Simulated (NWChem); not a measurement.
# SVWN5/aug-pcseg-2 run of H2CO (formaldehyde)

Aim: the vertical ionisation energy of H2CO (formaldehyde) at SVWN5/aug-pcseg-2, from 2 runs. 

The results are computed with NWChem 7.3.0.

2 further runs of the same task are left out: 2 set aside as unsound or not needed.

**Experimental background.**

From NIST CCCBDB, for the gas: vertical ionisation energy 10.88 eV.

The runs below are set against these values where they give the same quantity.

### Step 1. Starting point

H2CO has 4 atoms, charge 0, and is taken as a singlet. SMILES: `C=O`. The shape is that of a PBE0-D4/def2-TZVP optimisation.

Bond lengths: C1–O2 1.195 Å, C1–H3 1.109 Å, C1–H4 1.109 Å. Angles: O2–C1–H3 122.0°, O2–C1–H4 122.0°, H3–C1–H4 116.0°.

### Step 2. A single-point energy at SVWN5/aug-pcseg-2

File m1.nw:

```
start m1
title "CH2O"
memory total 2200 mb
charge 0

geometry noautosym nocenter noautoz
   C       -0.002800      -0.002200      -0.003300
   O        0.692000       0.544400       0.801300
   H       -0.544800       0.559700      -0.790500
   H       -0.144300      -1.101900      -0.007500
end

basis "ao basis" spherical bse
   C library aug-pcseg-2
   O library aug-pcseg-2
   H library aug-pcseg-2
end

dft
   xc slater vwn_5
   grid fine
   convergence energy 1e-08
   maxiter 100
   mulliken
   print low
end

task dft energy
```

On the command line:

```sh
$ nwchem m1.nw > m1.out
```

The program printed:

```text
[...]
 d= 0,ls=0.0,diis     1   -113.5362832582 -1.45D+02  1.26D-02  1.03D+00     4.4
[...]
 d= 0,ls=0.0,diis    10   -113.6396630417 -6.48D-10  1.09D-07  7.19D-10    36.2
         Total DFT energy =     -113.639663041729
      One electron energy =     -217.752415885561
           Coulomb energy =       86.422316867772
    Exchange-Corr. energy =      -13.767639488973
 Nuclear repulsion energy =       31.458075465033
[...]
      Total Density - Mulliken Population Analysis
     ---------------------------------------------
    Atom       Charge   Shell Charges
 -----------   ------   -------------------------------------------------------
    1 C    6     5.75   1.99  0.56  0.37  0.14  0.01  1.36  1.06  0.15  0.00  0.02  0.08 -0.01  0.01 -0.01
    2 O    8     8.65   2.00  0.64  0.81  0.48  0.15  2.01  1.80  0.72  0.03  0.00  0.03 -0.01  0.00 -0.01
    3 H    1     0.80   0.42  0.43 -0.08 -0.00  0.01  0.03 -0.00  0.00  0.00
    4 H    1     0.80   0.42  0.43 -0.08 -0.00  0.01  0.03 -0.00  0.00  0.00
[...]
```

It took 37 s on 1 thread of Intel Xeon Platinum 8259CL at 2.50GHz (Skylake/Cascade Lake), shared host; peak memory 0.12 GiB.

### Step 3. The doublet cation, same level

File test.nw:

```
start test
title "CH2O"
memory 2200 mb
charge 1

geometry noautosym nocenter noautoz
C    -0.002800   -0.002200   -0.003300
O     0.692000    0.544400    0.801300
H    -0.544800    0.559700   -0.790500
H    -0.144300   -1.101900   -0.007500
end

basis "ao basis" spherical bse
C library aug-pcseg-2
O library aug-pcseg-2
H library aug-pcseg-2
end

dft
xc slater vwn_5
mult 2
grid fine
convergence energy 1e-08
iterations 100
mulliken
print low
end

task dft energy
```

On the command line:

```sh
$ nwchem test.nw > test.out
```

The program printed:

```text
[...]
 d= 0,ls=0.0,diis     1   -112.9044898881 -1.44D+02  1.25D-02  8.00D-01     4.9
[...]
 d= 0,ls=0.0,diis    12   -113.2382170091 -1.39D-09  1.89D-08  1.28D-11    52.5
[...]
         Total DFT energy =     -113.238217009094
      One electron energy =     -211.830037489339
           Coulomb energy =       80.532864590059
    Exchange-Corr. energy =      -13.399119574846
 Nuclear repulsion energy =       31.458075465033
[...]
      Total Density - Mulliken Population Analysis
     ---------------------------------------------
    Atom       Charge   Shell Charges
 -----------   ------   -------------------------------------------------------
    1 C    6     5.33   1.99  0.58  0.44  0.02 -0.01  1.35  1.01 -0.09 -0.00  0.02  0.06 -0.04  0.01 -0.01
    2 O    8     8.13   2.00  0.67  0.87  0.41  0.09  1.93  1.66  0.45  0.01  0.00  0.03  0.01  0.00 -0.00
    3 H    1     0.77   0.37  0.35  0.02  0.00  0.01  0.03 -0.01  0.00  0.00
    4 H    1     0.77   0.37  0.35  0.02  0.00  0.01  0.03 -0.01  0.00  0.00
[...]
      <S2> =      0.7538 (Exact =     0.7500)
[...]
```

Run time: 53 s. Hardware: 1 thread of Intel Xeon Platinum 8259CL at 2.50GHz (Skylake/Cascade Lake), shared host; peak memory 0.12 GiB.

### Step 4. Outcome

At SVWN5/aug-pcseg-2:

```
                                          quantity          value
                        singlet H2CO: total energy  -113.63966 Eh
                      doublet cation: total energy  -113.23822 Eh
                              doublet cation: ⟨S²⟩          0.754
vertical ionisation energy (to the doublet cation)      10.924 eV
```

Removing an electron at fixed nuclei costs 10.92 eV (1054 kJ/mol). The measured vertical value is 10.88 eV (NIST CCCBDB): this level is 0.04 eV (0.4 %) too high.
